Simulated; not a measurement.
# BSi2 (quartet): PBE, BLYP, r2SCAN, B97M-V, PBE0, B3LYP over vertical spin and charge gaps, def2-QZVPP

Aim: run BSi2 (quartet) with these functionals over vertical spin and charge gaps, and hold them against the top wave-function level at the same points.

Method: def2-QZVPP, all electrons in the functionals; program: unnamed code, Gaussian basis.

Plan: PBE, BLYP, r2SCAN, B97M-V, PBE0, B3LYP, at charge 0, quartet; charge 0, doublet; charge 0, sextet; charge 1, triplet; charge 1, quintet.

### Step 1. The system

The geometry is a PBE0/def2-TZVP stationary point (not a proven minimum).

3 atoms, charge 0, spin multiplicity 4.

Atoms are counted from 1 here; the program's logs count them from 0.

Bond lengths: Si1–B2 1.955 Å, B2–Si3 1.955 Å. Angles: Si1–B2–Si3 180.0°.

No dispersion term is added; B97M-V holds VV10 nonlocal correlation. B3LYP takes the VWN-RPA correlation.

The geometry shown and the zero of energy belong to the point charge 0, quartet. The yardstick, UCCSD(T), and other wave-function levels (R restricted, U unrestricted, valence and pair active spaces) come from earlier runs.

### Step 2. PBE, charge 0, quartet

Contents of in.yaml:

```yaml
crystal:
  periodic: [false, false, false]
  atoms:
    - {symbol: Si, position_ang: [0.000000, 0.000000, 1.954501]}
    - {symbol: B, position_ang: [0.000000, 0.000000, 0.000000]}
    - {symbol: Si, position_ang: [0.000000, 0.000000, -1.954501]}
basis:
  gaussian: {orbitals: "def2-QZVPP.json"}
magnetization: {spin_polarized: true, initial_magnetization: 3}
hamiltonian: {xc: {name: PBE}}
output: {orbitals: {seedname: orbitals}}
```

On the command line:

```sh
> dft run in.yaml --threads 1 --pin off --events-out ev --progress --plain --max-ram 2393MiB
```

The log of the run (excerpt; [...] marks lines left out):

```text
Functional definition: PBE
  name "PBE"
  cite "Perdew, Burke & Ernzerhof, Phys. Rev. Lett. 77, 3865 (1996) doi:10.1103/PhysRevLett.77.3865"
  parent pbe
[...]
899 factors; their error is unknown
[...]
mean field -16417.48299564 eV, -603.3313719199 hartree, gradient 1.7e-6 eV, S^2 3.763388; 14 other end points of the search recorded, 0 dependent functions left out
reference -16417.48303366 eV, -603.3313733172 hartree; 18, 15 occupied and 179, 182 virtual orbitals, 899 factors
Total energy: -16417.48303366 eV, -603.3313733172 hartree
```

Wall time 44 s (1 thread of Arm Neoverse V2, shared host); peak memory 0.52 GiB.

From the report: ⟨S²⟩ of the determinant 3.763 (pure quartet: 3.75).

### Step 3. PBE, charge 0, doublet

in.yaml: that of step 2 with these lines changed.

```diff
@@ -8,3 +8,3 @@
   gaussian: {orbitals: "def2-QZVPP.json"}
-magnetization: {spin_polarized: true, initial_magnetization: 3}
+magnetization: {spin_polarized: true, initial_magnetization: 1}
 hamiltonian: {xc: {name: PBE}}
```

The command is unchanged.

The log of the run (excerpt; [...] marks lines left out):

```text
Functional definition: PBE
  name "PBE"
  cite "Perdew, Burke & Ernzerhof, Phys. Rev. Lett. 77, 3865 (1996) doi:10.1103/PhysRevLett.77.3865"
  parent pbe
[...]
899 factors; their error is unknown
[...]
mean field -16418.30215508 eV, -603.3614754742 hartree, gradient 7.9e-6 eV, S^2 0.753783; 12 other end points of the search recorded, 0 dependent functions left out
reference -16418.30219006 eV, -603.3614767599 hartree; 17, 16 occupied and 180, 181 virtual orbitals, 899 factors
Total energy: -16418.30219006 eV, -603.3614767599 hartree
```

Wall time 57 s (1 thread of Arm Neoverse V2, shared host); peak memory 0.54 GiB.

From the report: ⟨S²⟩ of the determinant 0.754 (pure doublet: 0.75).

From charge 0, quartet: -79.0 kJ/mol.

### Step 4. PBE, charge 0, sextet

in.yaml: that of step 3 with these lines changed.

```diff
@@ -8,3 +8,3 @@
   gaussian: {orbitals: "def2-QZVPP.json"}
-magnetization: {spin_polarized: true, initial_magnetization: 1}
+magnetization: {spin_polarized: true, initial_magnetization: 5}
 hamiltonian: {xc: {name: PBE}}
```

Launched as before.

The log of the run (excerpt; [...] marks lines left out):

```text
Functional definition: PBE
  name "PBE"
  cite "Perdew, Burke & Ernzerhof, Phys. Rev. Lett. 77, 3865 (1996) doi:10.1103/PhysRevLett.77.3865"
  parent pbe
[...]
899 factors; their error is unknown
[...]
mean field -16416.56460870 eV, -603.2976218224 hartree, gradient 6.0e-5 eV, S^2 8.754183; 1 other end points of the search recorded, 0 dependent functions left out
reference -16416.56465048 eV, -603.2976233578 hartree; 19, 14 occupied and 178, 183 virtual orbitals, 899 factors
Total energy: -16416.56465048 eV, -603.2976233578 hartree
```

Run time: 5 s. Hardware: 1 thread of Arm Neoverse V2, shared host.

From the report: ⟨S²⟩ of the determinant 8.754 (pure sextet: 8.75).

From charge 0, quartet: +88.6 kJ/mol.

### Step 5. PBE, charge 1, triplet

in.yaml: that of step 4 with these lines changed.

```diff
@@ -8,3 +8,4 @@
   gaussian: {orbitals: "def2-QZVPP.json"}
-magnetization: {spin_polarized: true, initial_magnetization: 5}
+total_charge: 1
+magnetization: {spin_polarized: true, initial_magnetization: 2}
 hamiltonian: {xc: {name: PBE}}
```

Same command.

The log of the run (excerpt; [...] marks lines left out):

```text
Functional definition: PBE
  name "PBE"
  cite "Perdew, Burke & Ernzerhof, Phys. Rev. Lett. 77, 3865 (1996) doi:10.1103/PhysRevLett.77.3865"
  parent pbe
[...]
899 factors; their error is unknown
[...]
mean field -16410.49575147 eV, -603.0745954329 hartree, gradient 4.8e-6 eV, S^2 2.007794; 12 other end points of the search recorded, 0 dependent functions left out
reference -16410.49579598 eV, -603.0745970687 hartree; 17, 15 occupied and 180, 182 virtual orbitals, 899 factors
Total energy: -16410.49579598 eV, -603.0745970687 hartree
```

Run time: 36 s. Hardware: 1 thread of Arm Neoverse V2, shared host; peak memory 0.52 GiB.

From the report: ⟨S²⟩ of the determinant 2.008 (pure triplet: 2.00).

From charge 0, quartet: +674.2 kJ/mol.

### Step 6. PBE, charge 1, quintet

in.yaml: that of step 5 with these lines changed.

```diff
@@ -9,3 +9,3 @@
 total_charge: 1
-magnetization: {spin_polarized: true, initial_magnetization: 2}
+magnetization: {spin_polarized: true, initial_magnetization: 4}
 hamiltonian: {xc: {name: PBE}}
```

Same command.

The log of the run (excerpt; [...] marks lines left out):

```text
Functional definition: PBE
  name "PBE"
  cite "Perdew, Burke & Ernzerhof, Phys. Rev. Lett. 77, 3865 (1996) doi:10.1103/PhysRevLett.77.3865"
  parent pbe
[...]
899 factors; their error is unknown
[...]
mean field -16409.35562961 eV, -603.0326967275 hartree, gradient 1.3e-5 eV, S^2 6.003620; 7 other end points of the search recorded, 0 dependent functions left out
reference -16409.35567816 eV, -603.0326985117 hartree; 18, 14 occupied and 179, 183 virtual orbitals, 899 factors
Total energy: -16409.35567816 eV, -603.0326985117 hartree
```

Wall time 21 s (1 thread of Arm Neoverse V2, shared host); peak memory 0.46 GiB.

From the report: ⟨S²⟩ of the determinant 6.004 (pure quintet: 6.00).

From charge 0, quartet: +784.2 kJ/mol.

### Step 7. BLYP, charge 0, quartet

in.yaml: that of step 6 with these lines changed.

```diff
@@ -8,5 +8,3 @@
   gaussian: {orbitals: "def2-QZVPP.json"}
-total_charge: 1
-magnetization: {spin_polarized: true, initial_magnetization: 4}
-hamiltonian: {xc: {name: PBE}}
-output: {orbitals: {seedname: orbitals}}
+magnetization: {spin_polarized: true, initial_magnetization: 3}
+hamiltonian: {xc: {name: BLYP}}
```

Launched as before.

The log of the run (excerpt; [...] marks lines left out):

```text
Functional definition: BLYP
  name "BLYP"
  cite "Becke, Phys. Rev. A 38, 3098 (1988) doi:10.1103/PhysRevA.38.3098"
  cite "Lee, Yang & Parr, Phys. Rev. B 37, 785 (1988) doi:10.1103/PhysRevB.37.785"
[...]
899 factors; their error is unknown
[...]
mean field -16426.57316113 eV, -603.6654293403 hartree, gradient 2.4e-6 eV, S^2 3.759226; 12 other end points of the search recorded, 0 dependent functions left out
reference -16426.57342658 eV, -603.6654390955 hartree; 18, 15 occupied and 179, 182 virtual orbitals, 899 factors
Total energy: -16426.57342658 eV, -603.6654390955 hartree
```

Wall time 39 s (1 thread of Arm Neoverse V2, shared host); peak memory 0.53 GiB.

From the report: ⟨S²⟩ of the determinant 3.759 (pure quartet: 3.75).

### Step 8. BLYP, charge 0, doublet

in.yaml: that of step 7 with these lines changed.

```diff
@@ -8,3 +8,3 @@
   gaussian: {orbitals: "def2-QZVPP.json"}
-magnetization: {spin_polarized: true, initial_magnetization: 3}
+magnetization: {spin_polarized: true, initial_magnetization: 1}
 hamiltonian: {xc: {name: BLYP}}
```

Launched as before.

The log of the run (excerpt; [...] marks lines left out):

```text
Functional definition: BLYP
  name "BLYP"
  cite "Becke, Phys. Rev. A 38, 3098 (1988) doi:10.1103/PhysRevA.38.3098"
  cite "Lee, Yang & Parr, Phys. Rev. B 37, 785 (1988) doi:10.1103/PhysRevB.37.785"
[...]
899 factors; their error is unknown
[...]
mean field -16427.52978669 eV, -603.7005846814 hartree, gradient 2.1e-6 eV, S^2 0.752511; 10 other end points of the search recorded, 0 dependent functions left out
reference -16427.53005307 eV, -603.7005944706 hartree; 17, 16 occupied and 180, 181 virtual orbitals, 899 factors
Total energy: -16427.53005307 eV, -603.7005944706 hartree
```

Run time: 50 s. Hardware: 1 thread of Arm Neoverse V2, shared host; peak memory 0.56 GiB.

From the report: ⟨S²⟩ of the determinant 0.753 (pure doublet: 0.75).

From charge 0, quartet: -92.3 kJ/mol.

### Step 9. BLYP, charge 0, sextet

in.yaml: that of step 8 with these lines changed.

```diff
@@ -8,3 +8,3 @@
   gaussian: {orbitals: "def2-QZVPP.json"}
-magnetization: {spin_polarized: true, initial_magnetization: 1}
+magnetization: {spin_polarized: true, initial_magnetization: 5}
 hamiltonian: {xc: {name: BLYP}}
```

The command is unchanged.

The log of the run (excerpt; [...] marks lines left out):

```text
Functional definition: BLYP
  name "BLYP"
  cite "Becke, Phys. Rev. A 38, 3098 (1988) doi:10.1103/PhysRevA.38.3098"
  cite "Lee, Yang & Parr, Phys. Rev. B 37, 785 (1988) doi:10.1103/PhysRevB.37.785"
[...]
899 factors; their error is unknown
[...]
mean field -16425.43555425 eV, -603.6236230586 hartree, gradient 2.0e-5 eV, S^2 8.753418; 0 other end points of the search recorded, 0 dependent functions left out
reference -16425.43582464 eV, -603.6236329951 hartree; 19, 14 occupied and 178, 183 virtual orbitals, 899 factors
Total energy: -16425.43582464 eV, -603.6236329951 hartree
```

Wall time 5.5 s (1 thread of Arm Neoverse V2, shared host).

From the report: ⟨S²⟩ of the determinant 8.753 (pure sextet: 8.75).

From charge 0, quartet: +109.8 kJ/mol.

### Step 10. BLYP, charge 1, triplet

in.yaml: that of step 9 with these lines changed.

```diff
@@ -8,3 +8,4 @@
   gaussian: {orbitals: "def2-QZVPP.json"}
-magnetization: {spin_polarized: true, initial_magnetization: 5}
+total_charge: 1
+magnetization: {spin_polarized: true, initial_magnetization: 2}
 hamiltonian: {xc: {name: BLYP}}
```

Launched as before.

The log of the run (excerpt; [...] marks lines left out):

```text
Functional definition: BLYP
  name "BLYP"
  cite "Becke, Phys. Rev. A 38, 3098 (1988) doi:10.1103/PhysRevA.38.3098"
  cite "Lee, Yang & Parr, Phys. Rev. B 37, 785 (1988) doi:10.1103/PhysRevB.37.785"
[...]
899 factors; their error is unknown
[...]
mean field -16419.88630758 eV, -603.4196920048 hartree, gradient 6.0e-6 eV, S^2 2.005208; 9 other end points of the search recorded, 0 dependent functions left out
reference -16419.88659876 eV, -603.4197027054 hartree; 17, 15 occupied and 180, 182 virtual orbitals, 899 factors
Total energy: -16419.88659876 eV, -603.4197027054 hartree
```

Wall time 36 s (1 thread of Arm Neoverse V2, shared host); peak memory 0.52 GiB.

From the report: ⟨S²⟩ of the determinant 2.005 (pure triplet: 2.00).

From charge 0, quartet: +645.2 kJ/mol.

### Step 11. BLYP, charge 1, quintet

in.yaml: that of step 10 with these lines changed.

```diff
@@ -9,3 +9,3 @@
 total_charge: 1
-magnetization: {spin_polarized: true, initial_magnetization: 2}
+magnetization: {spin_polarized: true, initial_magnetization: 4}
 hamiltonian: {xc: {name: BLYP}}
```

The command is unchanged.

The log of the run (excerpt; [...] marks lines left out):

```text
Functional definition: BLYP
  name "BLYP"
  cite "Becke, Phys. Rev. A 38, 3098 (1988) doi:10.1103/PhysRevA.38.3098"
  cite "Lee, Yang & Parr, Phys. Rev. B 37, 785 (1988) doi:10.1103/PhysRevB.37.785"
[...]
899 factors; their error is unknown
[...]
mean field -16418.56528506 eV, -603.3711453227 hartree, gradient 2.1e-5 eV, S^2 6.003001; 7 other end points of the search recorded, 0 dependent functions left out
reference -16418.56557979 eV, -603.3711561538 hartree; 18, 14 occupied and 179, 183 virtual orbitals, 899 factors
Total energy: -16418.56557979 eV, -603.3711561538 hartree
```

Wall time 23 s (1 thread of Arm Neoverse V2, shared host); peak memory 0.47 GiB.

From the report: ⟨S²⟩ of the determinant 6.003 (pure quintet: 6.00).

From charge 0, quartet: +772.6 kJ/mol.

### Step 12. r2SCAN, charge 0, quartet

in.yaml: that of step 11 with these lines changed.

```diff
@@ -8,4 +8,3 @@
   gaussian: {orbitals: "def2-QZVPP.json"}
-total_charge: 1
-magnetization: {spin_polarized: true, initial_magnetization: 4}
-hamiltonian: {xc: {name: BLYP}}
+magnetization: {spin_polarized: true, initial_magnetization: 3}
+hamiltonian: {xc: {name: r2SCAN}}
```

Launched as before.

The log of the run (excerpt; [...] marks lines left out):

```text
Functional definition: r2SCAN
  name "r2SCAN"
  cite "Furness, Kaplan, Ning, Perdew & Sun, J. Phys. Chem. Lett. 11, 8208 (2020) doi:10.1021/acs.jpclett.0c02405"
  cite "Furness, Kaplan, Ning, Perdew & Sun, J. Phys. Chem. Lett. 11, 9248 (2020) doi:10.1021/acs.jpclett.0c03077"
  parent r2scan
[...]
899 factors; their error is unknown
[...]
mean field -16424.40164375 eV, -603.5856275486 hartree, gradient 3.6e-6 eV, S^2 3.775814; 13 other end points of the search recorded, 0 dependent functions left out
reference -16424.40166226 eV, -603.5856282287 hartree; 18, 15 occupied and 179, 182 virtual orbitals, 899 factors
Total energy: -16424.40166226 eV, -603.5856282287 hartree
```

Run time: 91 s. Hardware: 1 thread of Arm Neoverse V2, shared host; peak memory 0.58 GiB.

From the report: ⟨S²⟩ of the determinant 3.776 (pure quartet: 3.75).

### Step 13. r2SCAN, charge 0, doublet

in.yaml: that of step 12 with these lines changed.

```diff
@@ -8,3 +8,3 @@
   gaussian: {orbitals: "def2-QZVPP.json"}
-magnetization: {spin_polarized: true, initial_magnetization: 3}
+magnetization: {spin_polarized: true, initial_magnetization: 1}
 hamiltonian: {xc: {name: r2SCAN}}
```

The command is unchanged.

The log of the run (excerpt; [...] marks lines left out):

```text
Functional definition: r2SCAN
  name "r2SCAN"
  cite "Furness, Kaplan, Ning, Perdew & Sun, J. Phys. Chem. Lett. 11, 8208 (2020) doi:10.1021/acs.jpclett.0c02405"
  cite "Furness, Kaplan, Ning, Perdew & Sun, J. Phys. Chem. Lett. 11, 9248 (2020) doi:10.1021/acs.jpclett.0c03077"
  parent r2scan
[...]
899 factors; their error is unknown
[...]
mean field -16425.07275383 eV, -603.6102903891 hartree, gradient 7.1e-6 eV, S^2 0.994509; 10 other end points of the search recorded, 0 dependent functions left out
reference -16425.07277256 eV, -603.6102910774 hartree; 17, 16 occupied and 180, 181 virtual orbitals, 899 factors
Total energy: -16425.07277256 eV, -603.6102910774 hartree
```

Wall time 2.4 min (1 thread of Arm Neoverse V2, shared host); peak memory 0.59 GiB.

From the report: ⟨S²⟩ of the determinant 0.995 (pure doublet: 0.75).

From charge 0, quartet: -64.8 kJ/mol.

### Step 14. r2SCAN, charge 0, sextet

in.yaml: that of step 13 with these lines changed.

```diff
@@ -8,3 +8,3 @@
   gaussian: {orbitals: "def2-QZVPP.json"}
-magnetization: {spin_polarized: true, initial_magnetization: 1}
+magnetization: {spin_polarized: true, initial_magnetization: 5}
 hamiltonian: {xc: {name: r2SCAN}}
```

The command is unchanged.

The log of the run (excerpt; [...] marks lines left out):

```text
Functional definition: r2SCAN
  name "r2SCAN"
  cite "Furness, Kaplan, Ning, Perdew & Sun, J. Phys. Chem. Lett. 11, 8208 (2020) doi:10.1021/acs.jpclett.0c02405"
  cite "Furness, Kaplan, Ning, Perdew & Sun, J. Phys. Chem. Lett. 11, 9248 (2020) doi:10.1021/acs.jpclett.0c03077"
  parent r2scan
[...]
899 factors; their error is unknown
[...]
mean field -16423.55503826 eV, -603.5545153705 hartree, gradient 3.0e-5 eV, S^2 8.758086; 1 other end points of the search recorded, 0 dependent functions left out
reference -16423.55505689 eV, -603.5545160553 hartree; 19, 14 occupied and 178, 183 virtual orbitals, 899 factors
Total energy: -16423.55505689 eV, -603.5545160553 hartree
```

Run time: 13 s. Hardware: 1 thread of Arm Neoverse V2, shared host; peak memory 0.28 GiB.

From the report: ⟨S²⟩ of the determinant 8.758 (pure sextet: 8.75).

From charge 0, quartet: +81.7 kJ/mol.

### Step 15. r2SCAN, charge 1, triplet

in.yaml: that of step 14 with these lines changed.

```diff
@@ -8,3 +8,4 @@
   gaussian: {orbitals: "def2-QZVPP.json"}
-magnetization: {spin_polarized: true, initial_magnetization: 5}
+total_charge: 1
+magnetization: {spin_polarized: true, initial_magnetization: 2}
 hamiltonian: {xc: {name: r2SCAN}}
```

Same command.

The log of the run (excerpt; [...] marks lines left out):

```text
Functional definition: r2SCAN
  name "r2SCAN"
  cite "Furness, Kaplan, Ning, Perdew & Sun, J. Phys. Chem. Lett. 11, 8208 (2020) doi:10.1021/acs.jpclett.0c02405"
  cite "Furness, Kaplan, Ning, Perdew & Sun, J. Phys. Chem. Lett. 11, 9248 (2020) doi:10.1021/acs.jpclett.0c03077"
  parent r2scan
[...]
899 factors; their error is unknown
[...]
mean field -16417.23388061 eV, -603.3222171118 hartree, gradient 3.9e-6 eV, S^2 2.014752; 7 other end points of the search recorded, 0 dependent functions left out
reference -16417.23389984 eV, -603.3222178183 hartree; 17, 15 occupied and 180, 182 virtual orbitals, 899 factors
Total energy: -16417.23389984 eV, -603.3222178183 hartree
```

Run time: 73 s. Hardware: 1 thread of Arm Neoverse V2, shared host; peak memory 0.57 GiB.

From the report: ⟨S²⟩ of the determinant 2.015 (pure triplet: 2.00).

From charge 0, quartet: +691.6 kJ/mol.

### Step 16. r2SCAN, charge 1, quintet

in.yaml: that of step 15 with these lines changed.

```diff
@@ -9,3 +9,3 @@
 total_charge: 1
-magnetization: {spin_polarized: true, initial_magnetization: 2}
+magnetization: {spin_polarized: true, initial_magnetization: 4}
 hamiltonian: {xc: {name: r2SCAN}}
```

The command is unchanged.

The log of the run (excerpt; [...] marks lines left out):

```text
Functional definition: r2SCAN
  name "r2SCAN"
  cite "Furness, Kaplan, Ning, Perdew & Sun, J. Phys. Chem. Lett. 11, 8208 (2020) doi:10.1021/acs.jpclett.0c02405"
  cite "Furness, Kaplan, Ning, Perdew & Sun, J. Phys. Chem. Lett. 11, 9248 (2020) doi:10.1021/acs.jpclett.0c03077"
  parent r2scan
[...]
899 factors; their error is unknown
[...]
mean field -16416.19433492 eV, -603.2840145122 hartree, gradient 1.8e-5 eV, S^2 6.007392; 3 other end points of the search recorded, 0 dependent functions left out
reference -16416.19435513 eV, -603.2840152549 hartree; 18, 14 occupied and 179, 183 virtual orbitals, 899 factors
Total energy: -16416.19435513 eV, -603.2840152549 hartree
```

It took 31 s on 1 thread of Arm Neoverse V2, shared host; peak memory 0.57 GiB.

From the report: ⟨S²⟩ of the determinant 6.007 (pure quintet: 6.00).

From charge 0, quartet: +791.9 kJ/mol.

### Step 17. B97M-V, charge 0, quartet

in.yaml: that of step 16 with these lines changed.

```diff
@@ -8,4 +8,3 @@
   gaussian: {orbitals: "def2-QZVPP.json"}
-total_charge: 1
-magnetization: {spin_polarized: true, initial_magnetization: 4}
-hamiltonian: {xc: {name: r2SCAN}}
+magnetization: {spin_polarized: true, initial_magnetization: 3}
+hamiltonian: {xc: {name: B97M-V}}
```

Launched as before.

The log of the run (excerpt; [...] marks lines left out):

```text
Functional definition: B97M-V
  name "B97M-V"
  cite "Mardirossian & Head-Gordon, J. Chem. Phys. 142, 074111 (2015) doi:10.1063/1.4907719"
  cite "Becke, J. Chem. Phys. 107, 8554 (1997) doi:10.1063/1.475007"
  cite "Vydrov & Van Voorhis, J. Chem. Phys. 133, 244103 (2010) doi:10.1063/1.3521275"
  # Of w^i u^j: cxij and so on, Table III.
[...]
  gx(w, u) = cx00 + cx01*u + cx02*u^2 + (cx10 + cx11*u)*w
[...]
  gos(w, u) = cos00 + cos01*u + cos03*u^3 + cos10*w + cos32*w^3*u^2
[...]
      + integral(e_c_pw_mod_opposite_spin*gos(b97_w_opposite, b97_u_opposite)) + vv10(b, c)
899 factors; their error is unknown
[...]
mean field -16422.74596645 eV, -603.5247825299 hartree, gradient 7.2e-6 eV, S^2 3.765769; 12 other end points of the search recorded, 0 dependent functions left out
reference -16422.74602061 eV, -603.5247845205 hartree; 18, 15 occupied and 179, 182 virtual orbitals, 899 factors
Total energy: -16422.74602061 eV, -603.5247845205 hartree
```

Run time: 1.9 min. Hardware: 1 thread of Arm Neoverse V2, shared host; peak memory 0.65 GiB.

From the report: ⟨S²⟩ of the determinant 3.766 (pure quartet: 3.75).

### Step 18. B97M-V, charge 0, doublet

in.yaml: that of step 17 with these lines changed.

```diff
@@ -8,3 +8,3 @@
   gaussian: {orbitals: "def2-QZVPP.json"}
-magnetization: {spin_polarized: true, initial_magnetization: 3}
+magnetization: {spin_polarized: true, initial_magnetization: 1}
 hamiltonian: {xc: {name: B97M-V}}
```

The command is unchanged.

The log of the run (excerpt; [...] marks lines left out):

```text
Functional definition: B97M-V
  name "B97M-V"
  cite "Mardirossian & Head-Gordon, J. Chem. Phys. 142, 074111 (2015) doi:10.1063/1.4907719"
  cite "Becke, J. Chem. Phys. 107, 8554 (1997) doi:10.1063/1.475007"
  cite "Vydrov & Van Voorhis, J. Chem. Phys. 133, 244103 (2010) doi:10.1063/1.3521275"
  # Of w^i u^j: cxij and so on, Table III.
[...]
  gx(w, u) = cx00 + cx01*u + cx02*u^2 + (cx10 + cx11*u)*w
[...]
  gos(w, u) = cos00 + cos01*u + cos03*u^3 + cos10*w + cos32*w^3*u^2
[...]
      + integral(e_c_pw_mod_opposite_spin*gos(b97_w_opposite, b97_u_opposite)) + vv10(b, c)
899 factors; their error is unknown
[...]
mean field -16423.50301739 eV, -603.5526036388 hartree, gradient 1.9e-6 eV, S^2 0.836974; 18 other end points of the search recorded, 0 dependent functions left out
reference -16423.50306793 eV, -603.5526054964 hartree; 17, 16 occupied and 180, 181 virtual orbitals, 899 factors
Total energy: -16423.50306793 eV, -603.5526054964 hartree
```

Wall time 3.3 min (1 thread of Arm Neoverse V2, shared host); peak memory 0.67 GiB.

From the report: ⟨S²⟩ of the determinant 0.837 (pure doublet: 0.75).

From charge 0, quartet: -73.0 kJ/mol.

[end of part 1 of 2]
